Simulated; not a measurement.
**Data sheet: WC (DFT)**

WC:
```xyz
2
Lattice="2.9125 0.0000 0.0000 -1.4562 2.5223 0.0000 0.0000 0.0000 2.8367" Properties=species:S:1:pos:R:3 pbc="T T T"
W      0.0000     0.0000     0.0000
C      1.4562     0.8408     1.4183
```

Space group P-6m2 (No. 187); conventional cell a = b = 2.912 Å, c = 2.837 Å, α = β = 90.00°, γ = 120.00°.

Method: the unnamed program at the r²SCAN level (PAW). Geometry: relaxed at this level of theory. Other levels are named where they apply.

**Cell and energy**

- Volume per atom = 10.42 Å³
- Density = 15.61 g/cm³
- Formation energy from the elements (no fitted shifts) = -0.18 eV/atom

**Electronic structure**

- Electronic character = metallic (no gap)
- Density of states at the Fermi level = 0.13 states/eV per atom (mean over ±0.08 eV)
- Gap with spin–orbit coupling = none (metallic)

**Mechanics**

Bulk modulus (Birch–Murnaghan fit): 400 GPa
Pressure derivative B′: 4.2
Elastic constants (relaxed ions, GPa): C11 = 739, C12 = 239, C13 = 174, C33 = 996, C44 = 315
Mechanical stability: stable (all eigenvalues of C positive)
Hill bulk and shear moduli: 404 and 298 GPa
Young's modulus: 717 GPa
Poisson's ratio: 0.20
Debye temperature from the elastic constants: 658 K

**Phonons**

- Highest zone-centre frequency: 76.8 meV
- Zone-centre stability: no imaginary mode at Γ

**Charges**

- Bader charges = W +1.48, C -1.48 e

Measured values beside these (the calculation is for a static lattice, so differences also hold thermal and zero-point effects unless the basis says static lattice):

| quantity | measured | r²SCAN | basis and source |
|---|---|---|---|
| ΔH_f (eV/atom) | -0.21 | -0.18 | room temperature; 298 K; as given in Amanda Wang, Ryan Kingsbury, Matthew McDermott et al., Scientific Reports (2021), doi:10.1038/s41598-021-94550-5 |

The cell was relaxed with r²SCAN under the symmetry of its start. No spin polarisation was allowed. As this level gives no gap, shear constants depend on the k-mesh and smearing (Fermi–Dirac, 0.1 eV here). As this level gives no gap, phonon frequencies hold no LO–TO term and depend on the k-mesh and smearing (Fermi–Dirac, 0.1 eV here). The references are the lowest solids computed at this level, not always the standard phases. Scalar-relativistic: spin–orbit coupling is off unless named, which matters more the heavier the elements.

Potentials: the earlier of the program's two PAW sets. The files were generated under PBE; for other functionals the program regenerates the frozen cores, and for LDA and PBEsol the local potential too.
